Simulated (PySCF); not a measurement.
**C3H3NO: calculation against experiment**

**The experiment to reproduce.**

From NIST CCCBDB Release 22 (SRD 101), experimental dipoles, for the gas: dipole moment 2.9 D.

The results are set against them at the end.

C3H3NO.
Atom-mapped SMILES: `[cH:1]1[cH:2][n:3][o:4][cH:5]1` (hydrogens: H6 on C1; H7 on C2; H8 on C5)

Geometry (PBE0-D3(BJ)/def2-SVP, Å), atoms numbered from 1 in this order:
```xyz
8
C3H3NO angstrom
C     -0.0379    0.8175    0.0426
C      1.0333   -0.1164    0.0768
N      0.6024   -1.3502    0.0517
O     -0.7551   -1.2686   -0.0001
C     -1.1323    0.0093   -0.0053
H      0.0022    1.9029    0.0518
H      2.1061    0.0716    0.1193
H     -2.2040    0.1937   -0.0450
```

The PySCF runs (gas phase, on this PBE0-D3(BJ)/def2-SVP geometry; no spin–orbit coupling):

```
                             level                                          job  basis functions  wall time
PBE0-D3(BJ)/def2-SVP, grid level 1  geometry optimisation from a GFN2-xTB start               85      7.1 s
```

Hardware: an Intel Xeon 6975P-C with one thread, shared host.

Results beside the measurements:

**Dipole moment.** Measured: 2.9 D (NIST CCCBDB Release 22 (SRD 101), experimental dipoles).

```csv
level,computed (D),computed − measured (D),% (from the printed values)
PBE0-D3(BJ)/def2-SVP,2.90,0.00,0
```

The computed dipoles belong to one fixed geometry; measured ones are averaged over vibrations unless marked μe. Magnitudes are compared, not signs.

No measured geometry was used, and the causes of the misses weren't examined.
